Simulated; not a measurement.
# AlH4 (doublet): one geometry, many settings at distance H2–H3 = 2.077 Å

What do other methods and options give for AlH4 (doublet) at this geometry, and how long do they take?

Method: the settings change from run to run; program: unnamed code, Gaussian basis.

27 further runs of the same task are left out: 8 for a known fault of the program, 4 for a mislabelled method, 10 that didn't finish, 5 set aside as unsound or not needed.

## 1. What is computed

The geometry derives from a PBE0/def2-TZVP stationary point (not a proven minimum). One bond is set to the value named and the two fragments are kept rigid.

5 atoms, charge 0, spin multiplicity 2.

Atoms are counted from 1 here; the program's logs count them from 0.

Bond lengths: Al1–H4 1.595 Å, Al1–H5 1.595 Å. Angles: H4–Al1–H5 120.0°.

Coordinates:

```
Al   -0.01731    0.00074   -0.13114
H     0.49128    0.00240    1.98741
H    -1.58399   -0.02662    1.90778
H     0.77586    1.38390   -0.18716
H     0.78017   -1.37953   -0.19766
```

## 2. MP2 on UHF/6-31G

File in.yaml:

```yaml
crystal:
  periodic: [false, false, false]
  atoms:
    - {symbol: Al, position_ang: [-0.017308, 0.000742, -0.131135]}
    - {symbol: H, position_ang: [0.491281, 0.002397, 1.987405]}
    - {symbol: H, position_ang: [-1.583989, -0.026622, 1.907777]}
    - {symbol: H, position_ang: [0.775860, 1.383905, -0.187164]}
    - {symbol: H, position_ang: [0.780171, -1.379534, -0.197657]}
basis:
  gaussian: {orbitals: 6-31G}
magnetization: {spin_polarized: true, initial_magnetization: 1}
correlation: {method: mp2, electrons: outside_noble_gas}
accuracy: high
```

On the command line:

```
> dft run in.yaml --threads 1 --pin off --events-out ev --progress --plain --max-ram 2393MiB
```

The program printed:

```text
Functional definition: HF
  name "HF"
  cite "Fock, Z. Phys. 61, 126 (1930) doi:10.1007/BF01340294"
  parent pbe
  exchange = exact_x
  correlation = 0
481 factors; integrals over basis functions are off by at most 2.3e-9 eV
mean field evaluation 1: about -6638.3381 eV, gradient 5.9e0 eV
mean field evaluation 2: about -6638.3407 eV, gradient 5.9e0 eV
mean field evaluation 4: about -6639.0430 eV, gradient 1.5e0 eV
mean field evaluation 8: about -6639.3700 eV, gradient 2.1e-1 eV
mean field evaluation 16: about -6639.3750 eV, gradient 4.6e-7 eV
mean field evaluation 32: about -6639.4471 eV, gradient 2.3e-8 eV
mean field -6639.44710779 eV, -243.9951808325 hartree, gradient 2.5e-8 eV, S^2 1.413305; 8 other end points of the search recorded, 0 dependent functions left out
5 core orbitals not correlated: weight in the atoms' cores, before any rotation towards them, 1.000 or more for the frozen orbitals, at most 0.000 for the correlated occupied ones
reference -6639.44710779 eV, -243.9951808325 hartree; 4, 3 occupied and 12, 13 virtual orbitals, 481 factors
second order -0.96995342 eV of doubles, -0.00000000 eV of singles
Total energy: -6640.41706121 eV, -244.0308259631 hartree
```

Wall time 0.3 s (1 thread of Arm Neoverse V1, shared host).

From the report: ⟨S²⟩ of the determinant 1.413 (pure doublet: 0.75). The determinant is far from a pure spin state, so its energy mixes those of several spin states (harmless only where they are near-degenerate, as at dissociation).

## 3. CCSDT(Q) on UHF/6-31G

Changes to in.yaml since step 2:

```diff
@@ -11,3 +11,3 @@
 magnetization: {spin_polarized: true, initial_magnetization: 1}
-correlation: {method: mp2, electrons: outside_noble_gas}
-accuracy: high
+correlation: {method: ccsdt_q, electrons: valence}
+scf: {lower_state_search: off}
```

Same command.

The program printed, cut to the lines that bear on the results:

```text
Functional definition: HF
  name "HF"
  cite "Fock, Z. Phys. 61, 126 (1930) doi:10.1007/BF01340294"
  parent pbe
[...]
465 factors; integrals over basis functions are off by at most 5.5e-8 eV
[...]
mean field -6639.37497216 eV, -243.9925298970 hartree, gradient 1.5e-6 eV, S^2 1.179639; 0 other end points of the search recorded, 0 dependent functions left out
5 core orbitals not correlated: weight in the atoms' cores, before any rotation towards them, 1.000 or more for the frozen orbitals, at most 0.000 for the correlated occupied ones
reference -6639.37497216 eV, -243.9925298970 hartree; 4, 3 occupied and 12, 13 virtual orbitals, 465 factors
second order -1.09268812 eV of doubles, -0.00000000 eV of singles
cycle   1  -1.43443762 eV  change   -3.4e-1 eV  update   7.2e-2
[...]
cycle  27  -2.23270095 eV  change   -2.9e-7 eV  update   5.2e-7
perturbative correction -0.00376042 eV, -0.0001381930 hartree
Total energy: -6641.61143353 eV, -244.0747183365 hartree
Checks for a lower state left out: stability, starts, cluster_reference, orbital_swaps, neighbouring_geometries, increment
```

Wall time 0.9 s (1 thread of Arm Neoverse V1, shared host).

From the report: ⟨S²⟩ of the determinant 1.180 (pure doublet: 0.75); correlation -2.2365 eV; T1 0.135; largest double amplitude 0.22.

## 4. CCSD on ROHF/6-31G

Changes to in.yaml since step 3:

```diff
@@ -10,4 +10,4 @@
   gaussian: {orbitals: 6-31G}
-magnetization: {spin_polarized: true, initial_magnetization: 1}
-correlation: {method: ccsdt_q, electrons: valence}
-scf: {lower_state_search: off}
+magnetization: {spin_polarized: false, initial_magnetization: 1}
+correlation: {method: ccsd, electrons: outside_noble_gas}
+accuracy: high
```

Same command.

The program printed, cut to the lines that bear on the results:

```text
Functional definition: HF
  name "HF"
  cite "Fock, Z. Phys. 61, 126 (1930) doi:10.1007/BF01340294"
  parent pbe
[...]
481 factors; integrals over basis functions are off by at most 2.3e-9 eV
[...]
mean field -6638.94977174 eV, -243.9769040697 hartree, gradient 1.9e-8 eV, S^2 0.750000; 5 other end points of the search recorded, 0 dependent functions left out
[...]
determinant -6638.94977174 eV, -243.9769040697 hartree, with singles and doubles -6641.45906437 eV, -244.0691188729 hartree
determinant -6638.70946728 eV, -243.9680730436 hartree, with singles and doubles -6641.42954220 eV, -244.0680339532 hartree
determinant -6638.70873411 eV, -243.9680461003 hartree, with singles and doubles -6641.43987464 eV, -244.0684136633 hartree
determinant -6636.06726819 eV, -243.8709740180 hartree, with singles and doubles -6639.92319461 eV, -244.0126767003 hartree
[...]
determinant -6638.70946728 eV, -243.9680730436 hartree, with singles and doubles -6641.46742724 eV, -244.0694262029 hartree
determinant -6638.70873411 eV, -243.9680461003 hartree, with singles and doubles -6641.47313424 eV, -244.0696359313 hartree
unrestricted determinant -6639.44710779 eV, -243.9951808325 hartree, S^2 1.4133
5 core orbitals not correlated: weight in the atoms' cores, before any rotation towards them, 1.000 or more for the frozen orbitals, at most 0.000 for the correlated occupied ones
reference -6638.94977174 eV, -243.9769040697 hartree; 4, 3 occupied and 12, 13 virtual orbitals, 481 factors
second order -1.50591120 eV of doubles, -0.05417672 eV of singles
cycle   1  -2.51646760 eV  change    1.2e-6 eV  update   4.2e-6
[...]
cycle  23  -2.51646335 eV  change  -1.2e-10 eV  update  1.9e-10
WARN: the results are in doubt because among natural orbitals full CI differs from the method by -0.104 eV
Total energy: -6641.46623509 eV, -244.0693823921 hartree
In doubt: among natural orbitals full CI differs from the method by -0.104 eV
```

Run time: 1.1 s. Hardware: 1 thread of Arm Neoverse V1, shared host.

From the report: correlation -2.5165 eV; T1 0.057; largest double amplitude 0.21. Mind the lines of doubt at the end of the log.

## 5. BCCD(T) on UHF/6-31++G**

Changes to in.yaml since step 4:

```diff
@@ -9,5 +9,6 @@
 basis:
-  gaussian: {orbitals: 6-31G}
-magnetization: {spin_polarized: false, initial_magnetization: 1}
-correlation: {method: ccsd, electrons: outside_noble_gas}
+  gaussian: {orbitals: "6-31++G**"}
+magnetization: {spin_polarized: true, initial_magnetization: 1}
+correlation: {method: bccd_t, electrons: valence}
 accuracy: high
+output: {forces: true}
```

Same command.

The program printed, cut to the lines that bear on the results:

```text
Functional definition: HF
  name "HF"
  cite "Fock, Z. Phys. 61, 126 (1930) doi:10.1007/BF01340294"
  parent pbe
[...]
934 factors; integrals over basis functions are off by at most 3.8e-9 eV
[...]
mean field -6640.14661186 eV, -244.0208871329 hartree, gradient 3.1e-8 eV, S^2 1.396481; 12 other end points of the search recorded, 0 dependent functions left out
determinant -6640.14661186 eV, -244.0208871329 hartree, with singles and doubles -6642.77019664 eV, -244.1173020951 hartree
determinant -6640.09137052 eV, -244.0188570510 hartree, with singles and doubles -6642.94081297 eV, -244.1235721297 hartree
determinant -6639.49478022 eV, -243.9969327618 hartree, with singles and doubles -6641.36327567 eV, -244.0655987031 hartree
determinant -6639.32495920 eV, -243.9906919546 hartree, with singles and doubles -6642.67039672 eV, -244.1136345158 hartree
[...]
reference -6640.14661186 eV, -244.0208871329 hartree; 4, 3 occupied and 38, 39 virtual orbitals, 934 factors
second order -1.67488631 eV of doubles, -0.00000000 eV of singles
cycle   1  -2.95595829 eV  change   -2.6e-1 eV  update   9.0e-2
[...]
cycle  42  -2.79667349 eV  change   9.3e-11 eV  update  1.5e-10
perturbative correction -0.11144322 eV, -0.0040954628 hartree
[...]
Total energy: -6643.05472857 eV, -244.1277584509 hartree
Atom 0 at    -0.017308     0.000742    -0.131135 Å, force     0.576139    -0.025108     3.035623 eV/Å
Atom 1 at     0.491281     0.002397     1.987405 Å, force    -0.607316    -0.008328    -0.567293 eV/Å
Atom 2 at    -1.583989    -0.026622     1.907777 Å, force     1.068352     0.025931    -1.357669 eV/Å
Atom 3 at     0.775860     1.383905    -0.187164 Å, force    -0.521196     0.016064    -0.555227 eV/Å
Atom 4 at     0.780171    -1.379534    -0.197657 Å, force    -0.515979    -0.008559    -0.555435 eV/Å
Dipole moment:    -0.113236     0.004567    -0.502846 e Å
```

Wall time 18 s (1 thread of Arm Neoverse V1, shared host); peak memory 0.32 GiB.

From the report: ⟨S²⟩ of the determinant 1.396 (pure doublet: 0.75); correlation -2.9081 eV; largest double amplitude 0.15. The determinant is far from a pure spin state, so its energy mixes those of several spin states (harmless only where they are near-degenerate, as at dissociation).

## 6. NEVPT4(SD)(7,7)/6-31G

Changes to in.yaml since step 5:

```diff
@@ -9,6 +9,5 @@
 basis:
-  gaussian: {orbitals: "6-31++G**"}
-magnetization: {spin_polarized: true, initial_magnetization: 1}
-correlation: {method: bccd_t, electrons: valence}
-accuracy: high
-output: {forces: true}
+  gaussian: {orbitals: 6-31G}
+magnetization: {spin_polarized: false, initial_magnetization: 1}
+correlation: {method: fic_nevpt4_sd, electrons: all, active_space: {window: {electrons: 7, orbitals: 7}, states: [{multiplicity: 2, weights: [0.5, 0.5, 1]}], root: 1}}
+scf: {lower_state_search: light}
```

Same command.

The program printed, cut to the lines that bear on the results:

```text
Functional definition: HF
  name "HF"
  cite "Fock, Z. Phys. 61, 126 (1930) doi:10.1007/BF01340294"
  parent pbe
[...]
465 factors; integrals over basis functions are off by at most 5.5e-8 eV
[...]
mean field -6638.94977173 eV, -243.9769040692 hartree, gradient 1.9e-6 eV, S^2 0.750000; 1 other end points of the search recorded, 0 dependent functions left out
reference -6638.94977173 eV, -243.9769040692 hartree; 9, 8 occupied and 12, 13 virtual orbitals, 465 factors
state -6640.70210200 eV, -244.0413010190 hartree
state -6639.23611498 eV, -243.9874269895 hartree
state -6639.21642052 eV, -243.9867032316 hartree
state -6640.70210200 eV, -244.0413010190 hartree; corrected -6641.60901117 eV, -244.0746293161 hartree
state -6639.23611498 eV, -243.9874269895 hartree; corrected -6640.07194217 eV, -244.0181430722 hartree
state -6639.21642052 eV, -243.9867032316 hartree; corrected -6640.09204421 eV, -244.0188818085 hartree
state -6640.70130934 eV, -244.0412718892 hartree
state -6639.23604293 eV, -243.9874243419 hartree
state -6639.21612803 eV, -243.9866924828 hartree
state -6640.70130934 eV, -244.0412718892 hartree; corrected -6641.60894231 eV, -244.0746267855 hartree
state -6639.23604293 eV, -243.9874243419 hartree; corrected -6640.07171165 eV, -244.0181346011 hartree
state -6639.21612803 eV, -243.9866924828 hartree; corrected -6640.09234758 eV, -244.0188929573 hartree
state -6640.70130934 eV, -244.0412718892 hartree; corrected -6641.60894231 eV, -244.0746267855 hartree
state -6639.23604293 eV, -243.9874243419 hartree; corrected -6640.07171165 eV, -244.0181346011 hartree
state -6639.21612803 eV, -243.9866924828 hartree; corrected -6640.09234758 eV, -244.0188929573 hartree
WARN: the results are in doubt because another end's mean lies 0.000 eV lower, and its corrected mean 0.000 eV higher
Total energy: -6640.07171165 eV, -244.0181346011 hartree
In doubt: another end's mean lies 0.000 eV lower, and its corrected mean 0.000 eV higher
```

Run time: 19 s. Hardware: 1 thread of Arm Neoverse V1, shared host.

From the report: 1,225 determinants; active occupations (of the averaged states) 1.99, 1.96, 1.44, 0.96, 0.53, 0.09, 0.03. Mind the lines of doubt at the end of the log.

## 7. All runs side by side

Where basis and cores are those of an earlier FCI/6-31G run (-6641.6091 eV), and the state is the same kind, the miss against it is given. † marks a result that the program doubts.

```csv
level,correlated,functions,energy (eV),from FCI (meV),time
MP2 on UHF/6-31G,outside noble gas,21,-6640.4171,1192.0,0.3 s
CCSDT(Q) on UHF/6-31G,valence,21,-6641.6114,-2.4,0.9 s
CCSD on ROHF/6-31G †,outside noble gas,21,-6641.4662,142.8,1.1 s
BCCD(T) on UHF/6-31++G**,valence,47,-6643.0547,,18 s
"NEVPT4(SD)(7,7)/6-31G (excited root 1 of an average) †",all,21,-6640.0717,,19 s
```

## 8. Summary of results

| quantity | value |
| --- | --- |
| runs | 5 |
| quickest | MP2 on UHF/6-31G, 0.3 s |
| slowest | NEVPT4(SD)(7,7)/6-31G (excited root 1 of an average) †, 19 s |

Total energies in different bases, with other cores or another treatment of relativity can't be set against each other. NEVPT4(SD)(7,7)/6-31G (excited root 1 of an average) † took 63 times as long as MP2 on UHF/6-31G; the jobs differ in more than the method. Among the correlated runs with a miss given, it spans -2 to +1192 meV.
